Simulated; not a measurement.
# C6H12: one molecule under many settings, part 2 of 2

Gaussian basis; the settings change from run to run. The steps go on from the part before.

### Step 6. SVWN5/def2-SVPD

This run has atoms shaken by 0.08 Å, high accuracy.

in.yaml

```yaml
crystal:
  periodic: [false, false, false]
  atoms:
    - {symbol: C, position_ang: [1.089021, -1.780285, 0.056291]}
    - {symbol: C, position_ang: [0.636483, -0.473191, 0.188267]}
    - {symbol: C, position_ang: [0.448422, 0.347924, -1.003842]}
    - {symbol: C, position_ang: [-0.574085, 1.405682, -0.798492]}
    - {symbol: C, position_ang: [-1.391662, 1.154612, 0.515337]}
    - {symbol: C, position_ang: [-0.624577, -0.290175, 0.927792]}
    - {symbol: H, position_ang: [0.389704, -2.517816, -0.388972]}
    - {symbol: H, position_ang: [2.191362, -1.756376, -0.277479]}
    - {symbol: H, position_ang: [1.219631, -2.198772, 1.264626]}
    - {symbol: H, position_ang: [1.393496, 0.179598, 0.910316]}
    - {symbol: H, position_ang: [-0.309951, -0.557149, -1.717789]}
    - {symbol: H, position_ang: [1.266321, 0.540964, -1.509619]}
    - {symbol: H, position_ang: [-0.042259, 2.293644, -0.640712]}
    - {symbol: H, position_ang: [-1.268186, 1.697946, -1.560454]}
    - {symbol: H, position_ang: [-0.966303, 1.808364, 1.305452]}
    - {symbol: H, position_ang: [-2.320031, 1.080747, 0.386028]}
    - {symbol: H, position_ang: [-0.644360, -0.342845, 2.154172]}
    - {symbol: H, position_ang: [-1.429397, -0.950230, 0.498386]}
basis:
  gaussian: {orbitals: def2-SVPD}
hamiltonian: {xc: {name: SVWN5}}
accuracy: high
output: {forces: true}
```

Launch:

```console
> dft run in.yaml --threads 2 --pin off --events-out ev --progress --plain --max-ram 20480MiB --backend cpu
```

Log, cut to the lines that bear on the results:

```text
Functional definition: SVWN5
  name "SVWN5"
  cite "Dirac, Proc. Camb. Phil. Soc. 26, 376 (1930) doi:10.1017/S0305004100016108"
  cite "Slater, Phys. Rev. 81, 385 (1951) doi:10.1103/PhysRev.81.385"
  cite "Vosko, Wilk & Nusair, Can. J. Phys. 58, 1200 (1980) doi:10.1139/p80-159"
[...]
4413 factors; integrals over basis functions are off by at most 3.3e-9 eV
[...]
mean field -6349.58884284 eV, -233.3430860686 hartree, gradient 1.7e-8 eV, S^2 0.000000; 0 other end points of the search recorded, 0 dependent functions left out
[...]
reference -6349.58884796 eV, -233.3430862564 hartree; 24, 24 occupied and 192, 192 virtual orbitals, 4413 factors
Total energy: -6349.58884796 eV, -233.3430862564 hartree
Atom 0 at     1.089021    -1.780285     0.056291 Å, force     3.434726    -4.276240     3.648758 eV/Å
[...]
Atom 8 at     1.219631    -2.198772     1.264626 Å, force    -0.302313     0.724796    -2.986342 eV/Å
Atom 9 at     1.393496     0.179598     0.910316 Å, force    -0.873717    -1.286165    -1.387571 eV/Å
Atom 10 at    -0.309951    -0.557149    -1.717789 Å, force     2.290522     2.084522     1.200346 eV/Å
Atom 11 at     1.266321     0.540964    -1.509619 Å, force     4.675494     1.296133    -3.227641 eV/Å
Atom 12 at    -0.042259     2.293644    -0.640712 Å, force     1.195475     2.286460     0.391720 eV/Å
Atom 13 at    -1.268186     1.697946    -1.560454 Å, force    -0.509706    -0.310156    -1.454645 eV/Å
Atom 14 at    -0.966303     1.808364     1.305452 Å, force    -0.979316     0.447108    -0.167891 eV/Å
Atom 15 at    -2.320031     1.080747     0.386028 Å, force    -8.534062    -0.618202    -0.709668 eV/Å
Atom 16 at    -0.644360    -0.342845     2.154172 Å, force     0.305815    -0.366690    -2.775847 eV/Å
Atom 17 at    -1.429397    -0.950230     0.498386 Å, force     0.522313    -0.617790     0.501413 eV/Å
Dipole moment:     0.026221     0.083900     0.020410 e Å
```

It took 18 s on 2 threads of AMD EPYC 7R13, shared host; peak memory 1.5 GiB.

Largest force 12.717 eV/Å, dipole 0.43 D.

### Step 7. PBEsol/6-31G

Set apart from the defaults: a point charge of -1.00 e beside it, D3(BJ) with three-body dispersion, relativity set to scalar, high accuracy.

in.yaml

```yaml
crystal:
  periodic: [false, false, false]
  atoms:
    - {symbol: C, position_ang: [1.206583, -1.782409, 0.206096]}
    - {symbol: C, position_ang: [0.652947, -0.373959, 0.264331]}
    - {symbol: C, position_ang: [0.402102, 0.268921, -1.096787]}
    - {symbol: C, position_ang: [-0.489803, 1.477133, -0.795533]}
    - {symbol: C, position_ang: [-1.227813, 1.131000, 0.519428]}
    - {symbol: C, position_ang: [-0.717292, -0.255440, 0.926006]}
    - {symbol: H, position_ang: [0.524882, -2.440771, -0.341883]}
    - {symbol: H, position_ang: [2.175389, -1.811845, -0.299538]}
    - {symbol: H, position_ang: [1.341327, -2.201941, 1.206578]}
    - {symbol: H, position_ang: [1.356273, 0.263654, 0.818371]}
    - {symbol: H, position_ang: [-0.131304, -0.450727, -1.729532]}
    - {symbol: H, position_ang: [1.322836, 0.536363, -1.621158]}
    - {symbol: H, position_ang: [0.120193, 2.374067, -0.662214]}
    - {symbol: H, position_ang: [-1.179599, 1.689708, -1.614624]}
    - {symbol: H, position_ang: [-0.989711, 1.865813, 1.292420]}
    - {symbol: H, position_ang: [-2.313024, 1.145978, 0.400992]}
    - {symbol: H, position_ang: [-0.684058, -0.398848, 2.008836]}
    - {symbol: H, position_ang: [-1.369937, -1.036709, 0.518212]}
basis:
  gaussian: {orbitals: 6-31G, point_charges: [{charge: -1.00, position_ang: [5.528, 0.381, 0.027]}]}
hamiltonian: {xc: {name: PBEsol}, dispersion: d3bjatm, pseudopotentials: {relativity: scalar}}
accuracy: high
output: {forces: true}
```

Launched as before.

Log, cut to the lines that bear on the results:

```text
Functional definition: PBEsol
  name "PBEsol"
  cite "Perdew et al., Phys. Rev. Lett. 100, 136406 (2008) doi:10.1103/PhysRevLett.100.136406"
  cite "Perdew, Burke & Ernzerhof, Phys. Rev. Lett. 77, 3865 (1996) doi:10.1103/PhysRevLett.77.3865"
  parent pbesol
[...]
2223 factors; integrals over basis functions are off by at most 3.5e-9 eV
[...]
mean field -6381.64107236 eV, -234.5209837776 hartree, gradient 3.2e-8 eV, S^2 0.000000; 0 other end points of the search recorded, 0 dependent functions left out
[...]
reference -6381.64107516 eV, -234.5209838803 hartree; 24, 24 occupied and 54, 54 virtual orbitals, 2223 factors
Total energy: -6381.79220794 eV, -234.5265379075 hartree
Relativity: scalar
Atom 0 at     1.206583    -1.782409     0.206096 Å, force     0.031609     0.118237    -0.045981 eV/Å
[...]
Atom 8 at     1.341327    -2.201941     1.206578 Å, force     0.085128    -0.155126     0.424498 eV/Å
Atom 9 at     1.356273     0.263654     0.818371 Å, force     0.347234     0.222035     0.171186 eV/Å
Atom 10 at    -0.131304    -0.450727    -1.729532 Å, force    -0.288907    -0.365959    -0.294652 eV/Å
Atom 11 at     1.322836     0.536363    -1.621158 Å, force     0.405482     0.087612    -0.134373 eV/Å
Atom 12 at     0.120193     2.374067    -0.662214 Å, force     0.297426     0.382502     0.066400 eV/Å
Atom 13 at    -1.179599     1.689708    -1.614624 Å, force    -0.344790     0.103046    -0.389691 eV/Å
Atom 14 at    -0.989711     1.865813     1.292420 Å, force     0.125582     0.340571     0.362536 eV/Å
Atom 15 at    -2.313024     1.145978     0.400992 Å, force    -0.537767     0.011897    -0.057259 eV/Å
Atom 16 at    -0.684058    -0.398848     2.008836 Å, force     0.032443    -0.068576     0.490878 eV/Å
Atom 17 at    -1.369937    -1.036709     0.518212 Å, force    -0.320647    -0.382868    -0.211660 eV/Å
Dipole moment:     0.276010     0.024633    -0.001743 e Å
```

It took 5.5 s on 2 threads of AMD EPYC 7R13, shared host; peak memory 0.3 GiB.

Largest force 0.561 eV/Å, dipole 1.33 D.

### Step 8. SVWN5/def2-SVPD

Set apart from the defaults: charge +1, multiplicity 2, high accuracy.

Edit in.yaml of step 7 so:

```diff
@@ -22,5 +22,6 @@
 basis:
-  gaussian: {orbitals: 6-31G, point_charges: [{charge: -1.00, position_ang: [5.528, 0.381, 0.027]}]}
-hamiltonian: {xc: {name: PBEsol}, dispersion: d3bjatm, pseudopotentials: {relativity: scalar}}
+  gaussian: {orbitals: def2-SVPD}
+total_charge: 1
+magnetization: {spin_polarized: true, initial_magnetization: 1}
+hamiltonian: {xc: {name: SVWN5}}
 accuracy: high
-output: {forces: true}
```

The command is unchanged.

Log, cut to the lines that bear on the results:

```text
Functional definition: SVWN5
  name "SVWN5"
  cite "Dirac, Proc. Camb. Phil. Soc. 26, 376 (1930) doi:10.1017/S0305004100016108"
  cite "Slater, Phys. Rev. 81, 385 (1951) doi:10.1103/PhysRev.81.385"
  cite "Vosko, Wilk & Nusair, Can. J. Phys. 58, 1200 (1980) doi:10.1139/p80-159"
[...]
4378 factors; integrals over basis functions are off by at most 3.3e-9 eV
[...]
mean field -6343.31517668 eV, -233.1125330896 hartree, gradient 2.4e-8 eV, S^2 0.750528; 10 other end points of the search recorded, 0 dependent functions left out
reference -6343.31518163 eV, -233.1125332716 hartree; 24, 23 occupied and 192, 193 virtual orbitals, 4378 factors
Total energy: -6343.31518163 eV, -233.1125332716 hartree
```

Wall time 32 s (2 threads of AMD EPYC 7R13, shared host); peak memory 1.7 GiB.

⟨S²⟩ 0.751.

### Step 9. PBE0-DH/def2-TZVP

Options: high accuracy, the search for lower states set to off.

Edit in.yaml of step 8 so:

```diff
@@ -22,6 +22,5 @@
 basis:
-  gaussian: {orbitals: def2-SVPD}
-total_charge: 1
-magnetization: {spin_polarized: true, initial_magnetization: 1}
-hamiltonian: {xc: {name: SVWN5}}
+  gaussian: {orbitals: def2-TZVP}
+hamiltonian: {xc: {name: PBE0-DH}}
 accuracy: high
+scf: {lower_state_search: off}
```

Same command.

Log, cut to the lines that bear on the results:

```text
Functional definition: PBE0-DH
  name "PBE0-DH"
  cite "Brémond & Adamo, J. Chem. Phys. 135, 024106 (2011) doi:10.1063/1.3604569"
  cite "Perdew, Burke & Ernzerhof, Phys. Rev. Lett. 77, 3865 (1996) doi:10.1103/PhysRevLett.77.3865"
[...]
4952 factors; integrals over basis functions are off by at most 4.7e-9 eV
[...]
mean field -6408.85330259 eV, -235.5210147933 hartree, gradient 8.2e-8 eV, S^2 0.000000; 0 other end points of the search recorded, 0 dependent functions left out
6 core orbitals not correlated: weight in the atoms' cores, before any rotation towards them, 1.000 or more for the frozen orbitals, at most 0.000 for the correlated occupied ones
reference -6408.85330482 eV, -235.5210148754 hartree; 18, 18 occupied and 234, 234 virtual orbitals, 4952 factors
second order -33.57210357 eV of doubles, -0.00000000 eV of singles
Total energy: -6413.04981777 eV, -235.6752338817 hartree
Checks for a lower state left out: stability, starts, cluster_reference, orbital_swaps, neighbouring_geometries, increment
```

Run time: 25 s. Hardware: 2 threads of AMD EPYC 7R13, shared host; peak memory 2.1 GiB.

### Step 10. B2GP-PLYP/ANO-RCC-VTZP

Set apart from the defaults: a grid of angular degree 47.

Edit in.yaml of step 9 so:

```diff
@@ -22,5 +22,3 @@
 basis:
-  gaussian: {orbitals: def2-TZVP}
-hamiltonian: {xc: {name: PBE0-DH}}
-accuracy: high
-scf: {lower_state_search: off}
+  gaussian: {orbitals: ANO-RCC-VTZP, final_grid: {core_spheres: 20, valence_spheres: 16, degree: 47}}
+hamiltonian: {xc: {name: B2GP-PLYP}}
```

Launch:

```console
> dft run in.yaml --threads 2 --pin off --events-out ev --progress --plain --max-ram 20480MiB --backend cuda --devices 0, --max-vram 18GiB
```

Log, cut to the lines that bear on the results:

```text
Functional definition: B2GP-PLYP
  name "B2GP-PLYP"
  cite "Karton, Tarnopolsky, Lamère, Schatz & Martin, J. Phys. Chem. A 112, 12868 (2008) doi:10.1021/jp801805p"
  cite "Becke, Phys. Rev. A 38, 3098 (1988) doi:10.1103/PhysRevA.38.3098"
  cite "Lee, Yang & Parr, Phys. Rev. B 37, 785 (1988) doi:10.1103/PhysRevB.37.785"
[...]
1947 factors; integrals over basis functions are off by at most 1.0e-3 eV
[...]
mean field -6404.11247642 eV, -235.3467926453 hartree, gradient 1.2e-6 eV, S^2 0.000000; 0 other end points of the search recorded, 0 dependent functions left out
6 core orbitals not correlated: weight in the atoms' cores, before any rotation towards them, 1.000 or more for the frozen orbitals, at most 0.000 for the correlated occupied ones
reference -6404.11264192 eV, -235.3467987272 hartree; 18, 18 occupied and 324, 324 virtual orbitals, 1947 factors
second order -32.79017874 eV of doubles, -0.00000000 eV of singles
Total energy: -6415.91710627 eV, -235.7806047905 hartree
Relativity: scalar
```

Run time: 9 s. Hardware: 1 × H100 (card shared with other runs) with 2 threads of AMD EPYC 7R13, shared host; peak host memory 1.9 GiB.

### Step 11. The runs in one table

```csv
level,charge,multiplicity,geometry,functions,energy (eV),time
rPW86-PBE/def2-TZVP,0,1,shaken,258,-6424.435,7 s
PBE0-DH/x2c-TZVPPall,0,1,relaxed,354,-6415.699,19 s
PBE-QIDH/cc-pVTZ,1,2,shaken,348,-6388.554,18 s
BLYP/6-31G*,0,1,relaxed,114,-6414.638,11 s
SVWN5/def2-SVPD,0,1,shaken,216,-6349.589,18 s
PBEsol/6-31G,0,1,"relaxed, point charge",78,-6381.792,5.5 s
SVWN5/def2-SVPD,1,2,relaxed,216,-6343.315,32 s
PBE0-DH/def2-TZVP,0,1,relaxed,258,-6413.050,25 s
B2GP-PLYP/ANO-RCC-VTZP,0,1,relaxed,348,-6415.917,9 s
```

### Step 12. What came out

What follows sums up all 2 parts.

```
                                         quantity                  value
                                             runs                      9
                                         quickest    PBEsol/6-31G, 5.5 s
                                          slowest  SVWN5/def2-SVPD, 32 s
spread of total energies, same state and geometry                 2.9 eV
                  dipole, same state and geometry         0.08 to 0.09 D
```

In words: Run time spans a factor of 6, from PBEsol/6-31G to SVWN5/def2-SVPD. The jobs differ in tasks and options as well as level. The totals spread over 3 eV; they can't be compared across methods or bases. At the PBE0-D4/def2-TZVP geometry and in the same state, runs without warnings or point charges leave forces up to 0.37 eV/Å (BLYP/6-31G*), against 12.7 eV/Å where the atoms were moved.
